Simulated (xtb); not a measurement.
Relaxation of [hydrogen peroxide]+ (intended: bonds O1–O2, O1–H3, O2–H4; all coordinates scaled by 0.88). Method: GFN2-xTB in xtb.

```bash
xtb start.xyz --gfn 2 --chrg 1 --uhf 1 --ohess vtight --cycles 600 --iterations 500
```

```xyz
4

O      0.111419    -0.227280     0.571791
O     -0.126664     0.229758    -0.567604
H     -0.039290    -1.057325     0.465624
H      0.054440     1.054864    -0.469786
```

Output:

```
   -------------------------------------------------
          |                Calculation Setup                |
           -------------------------------------------------

          program call               : xtb start.xyz --gfn 2 --chrg 1 --uhf 1 --ohess vtight --cycles 600 --iterations 500
          coordinate file            : start.xyz


           -------------------------------------------------
          |                 G F N 2 - x T B                 |
           -------------------------------------------------

        Reference                      10.1021/acs.jctc.8b01176
      * Hamiltonian:
        H0-scaling (s, p, d)           1.850000    2.230000    2.230000
        zeta-weighting                 0.500000
      * Dispersion:
        s8                             2.700000
        a1                             0.520000
        a2                             5.000000
        s9                             5.000000
      * Repulsion:
        kExp                           1.500000    1.000000
        rExp                           1.000000
      * Coulomb:
        alpha                          2.000000
        third order                    shell-resolved
        anisotropic                    true
        a3                             3.000000
        a5                             4.000000
        cn-shift                       1.200000
        cn-exp                         4.000000
        max-rad                        5.000000


          ...................................................
          :                      SETUP                      :
          :.................................................:
          :  # basis functions                  10          :
          :  # atomic orbitals                  10          :
          :  # shells                            6          :
          :  # electrons                        13          :
          :  max. iterations                   500          :
          :  Hamiltonian                  GFN2-xTB          :
          :  restarted?                      false          :
          :  GBSA solvation                  false          :
          :  PC potential                    false          :
          :  electronic temp.          300.0000000     K    :
          :  accuracy                    1.0000000          :
          :  -> integral cutoff          0.2500000E+02      :
          :  -> integral neglect         0.1000000E-07      :
          :  -> SCF convergence          0.1000000E-05 Eh   :
          :  -> wf. convergence          0.1000000E-03 e    :
          :  Broyden damping             0.4000000          :
          :  net charge                          1          :
          :  unpaired electrons                  1          :
          ...................................................

 iter      E             dE          RMSdq      gap      omega  full diag
   1     -8.5048739 -0.850487E+01  0.467E+00   13.20       0.0  T
   2     -8.5053295 -0.455613E-03  0.285E+00   13.21       1.0  T
   3     -8.5055590 -0.229542E-03  0.168E-01   13.23       1.0  T
   4     -8.5055652 -0.614310E-05  0.528E-02   13.23       1.0  T
   5     -8.5055654 -0.209599E-06  0.147E-02   13.23       3.4  T
   6     -8.5055654 -0.658165E-07  0.110E-03   13.23      45.3  T
   7     -8.5055654 -0.888054E-10  0.218E-04   13.23     229.7  T
   8     -8.5055654 -0.555112E-11  0.295E-05   13.23    1692.5  T

   *** convergence criteria satisfied after 8 iterations ***

         #    Occupation            Energy/Eh            Energy/eV
      -------------------------------------------------------------
         1        2.0000           -1.1534906             -31.3881
         2        2.0000           -1.0694885             -29.1023
         3        2.0000           -1.0212168             -27.7887
         4        2.0000           -0.9794647             -26.6526
         5        2.0000           -0.9744865             -26.5171
         6        2.0000           -0.8558388             -23.2886
         7        1.0000           -0.7732997             -21.0426 (HOMO)
         8                         -0.2870287              -7.8104 (LUMO)
         9                          0.0340455               0.9264
        10                          0.1269191               3.4536
      -------------------------------------------------------------
                  HL-Gap            0.4862710 Eh           13.2321 eV
             Fermi-level           -0.6723667 Eh          -18.2960 eV


         :::::::::::::::::::::::::::::::::::::::::::::::::::::
         ::                     SUMMARY                     ::
         :::::::::::::::::::::::::::::::::::::::::::::::::::::
         :: total energy              -8.408092079462 Eh    ::
         :: gradient norm              0.344325264430 Eh/a0 ::
         :: HOMO-LUMO gap             13.232107499398 eV    ::
         ::.................................................::
[...]
           -------------------------------------------------
          |                Property Printout                |
           -------------------------------------------------

    * Orbital Energies and Occupations

         #    Occupation            Energy/Eh            Energy/eV
      -------------------------------------------------------------
         1        2.0000           -1.1105496             -30.2196
         2        2.0000           -1.0373385             -28.2274
         3        2.0000           -0.9815588             -26.7096
         4        2.0000           -0.9576033             -26.0577
         5        2.0000           -0.9350155             -25.4431
         6        2.0000           -0.8341894             -22.6994
         7        1.0000           -0.7556144             -20.5613 (HOMO)
         8                         -0.3646371              -9.9223 (LUMO)
         9                         -0.2167646              -5.8985
        10                         -0.1852313              -5.0404
      -------------------------------------------------------------
                  HL-Gap            0.3909773 Eh           10.6390 eV
             Fermi-level           -0.6775138 Eh          -18.4361 eV

     #   Z          covCN         q      C6AA      α(0)
     1   8 O        1.772     0.043    13.934     5.040
     2   8 O        1.772     0.043    13.934     5.040
     3   1 H        0.798     0.457     0.393     0.985
     4   1 H        0.798     0.457     0.393     0.985

 Mol. C6AA /au·bohr⁶  :         75.671316
 Mol. C8AA /au·bohr⁸  :       1430.598755
 Mol. α(0) /au        :         12.050464


Wiberg/Mayer (AO) data.
largest (>0.10) Wiberg bond orders for each atom

 ---------------------------------------------------------------------------
     #   Z sym  total        # sym  WBO       # sym  WBO       # sym  WBO
 ---------------------------------------------------------------------------
     1   8 O    2.292 --     2 O    1.514     3 H    0.775
     2   8 O    2.292 --     1 O    1.514     4 H    0.775
     3   1 H    0.791 --     1 O    0.775
     4   1 H    0.791 --     2 O    0.775
 ---------------------------------------------------------------------------

Topologies differ in total number of bonds
Writing topology from bond orders to xtbtopo.mol

molecular dipole:
                 x           y           z       tot (Debye)
 q only:        0.000      -0.000      -0.000
   full:        0.000      -0.000      -0.000       0.001
molecular quadrupole (traceless):
                xx          xy          yy          xz          yz          zz
Molecule has the following symmetry elements: (i) (C2) (sigma)
It seems to be the C2h point group
 q only:       -3.113       0.303       4.525      -0.113      -3.524      -1.412
  q+dip:       -3.065       0.585       6.203      -0.611      -3.432      -3.138
   full:       -2.915       0.415       5.736      -0.610      -3.659      -2.820

           -------------------------------------------------
          |                Geometry Summary                 |
           -------------------------------------------------

      molecular mass/u    :       34.0146913
   center of mass at/Å    :       -0.0001348       0.0000229       0.0000392
  moments of inertia/u·Å² :        0.1532610E+01   0.1558180E+02   0.1711441E+02
rotational constants/cm⁻¹ :        0.1099929E+02   0.1081879E+01   0.9849962E+00

 * 1 selected distances

     #   Z          #   Z                                           value/Å
     1   8 O        2   8 O                                       1.2907131 (max)

 * 1 distinct bonds (by element types)

   Z      Z             #   av. dist./Å        max./Å        min./Å
   8 O    8 O           1     1.2907131     1.2907131     1.2907131

           -------------------------------------------------
          |               Frequency Printout                |
           -------------------------------------------------
 projected vibrational frequencies (cm⁻¹)
eigval :       -0.00    -0.00     0.00     0.00     0.00     0.00
eigval :      772.45  1110.63  1255.90  1332.80  2956.69  2994.48
 reduced masses (amu)
   1: 11.37   2: 15.64   3: 13.77   4: 14.81   5: 10.23   6:  9.21   7:  1.90   8:  1.90
   9:  6.71  10: 12.78  11:  1.90  12:  1.83
 IR intensities (km·mol⁻¹)
   1: 18.31   2:  9.33   3: 19.96   4: 24.78   5: 11.92   6:  1.70   7:484.79   8:349.04
   9:  0.00  10:  0.00  11:647.64  12:  0.00
 Raman intensities (Ä⁴*amu⁻¹)
   1:  0.00   2:  0.00   3:  0.00   4:  0.00   5:  0.00   6:  0.00   7:  0.00   8:  0.00
   9:  0.00  10:  0.00  11:  0.00  12:  0.00
 output can be read by thermo (or use thermo option).
 writing <g98.out> molden fake output.
 recommended (thermochemical) frequency scaling factor: 1.0
           -------------------------------------------------
          |             Thermodynamic Functions             |
           -------------------------------------------------

c2h symmetry found (for desy threshold:  0.10E+00) used in thermo

          ...................................................
          :                      SETUP                      :
          :.................................................:
          :  # frequencies                           6      :
          :  # imaginary freq.                       0      :
          :  linear?                             false      :
          :  only rotor calc.                    false      :
          :  symmetry                              c2h      :
          :  rotational number                       2      :
          :  scaling factor                  1.0000000      :
          :  rotor cutoff                   50.0000000 cm⁻¹ :
          :  imag. cutoff                  -20.0000000 cm⁻¹ :
          :.................................................:

    mode    ω/cm⁻¹     T·S(HO)/kcal·mol⁻¹    T·S(FR)/kcal·mol⁻¹   T·S(vib)
   ------------------------------------------------------------------------
   ------------------------------------------------------------------------

   temp. (K)  partition function   enthalpy   heat capacity  entropy
                                   cal/mol     cal/K/mol   cal/K/mol   J/K/mol
 298.15  VIB   1.03                   83.984      1.273      0.347
         ROT   772.                  888.752      2.981     16.195
         INT   798.                  972.737      4.253     16.542
         TR   0.192E+27             1481.254      4.968     36.487
         TOT                        2453.9904     9.2216    53.0289   221.8730

       T/K    H(0)-H(T)+PV         H(T)/Eh          T*S/Eh         G(T)/Eh
   ------------------------------------------------------------------------
    298.15    0.391068E-02    0.276559E-01    0.251958E-01    0.246015E-02
   ------------------------------------------------------------------------

         :::::::::::::::::::::::::::::::::::::::::::::::::::::
         ::                  THERMODYNAMIC                  ::
         :::::::::::::::::::::::::::::::::::::::::::::::::::::
         :: total free energy          -8.459048767318 Eh   ::
         ::.................................................::
         :: total energy               -8.461508915675 Eh   ::
         :: zero point energy           0.023745220552 Eh   ::
         :: G(RRHO) w/o ZPVE           -0.021285072195 Eh   ::
         :: G(RRHO) contrib.            0.002460148357 Eh   ::
         :::::::::::::::::::::::::::::::::::::::::::::::::::::

optimized geometry written to: xtbopt.xyz


           -------------------------------------------------
          | TOTAL ENERGY               -8.461508915675 Eh   |
          | TOTAL ENTHALPY             -8.433853012427 Eh   |
          | TOTAL FREE ENERGY          -8.459048767318 Eh   |
          | GRADIENT NORM               0.000050003570 Eh/α |
          | HOMO-LUMO GAP              10.639034288040 eV   |
           -------------------------------------------------
```

Outcome: the intended bonds are there; minimum. This xTB method has no spin polarisation; the multiplicity only sets the occupations. Bonds are judged by distance (1.2 times the sum of covalent radii, 1.32 for bridging hydrogen, 1.5 where pieces are held stiffly; atoms across a flat four-ring of two O, N, S or halogen bridges, and doubly bridged s-block atoms, are not joined).
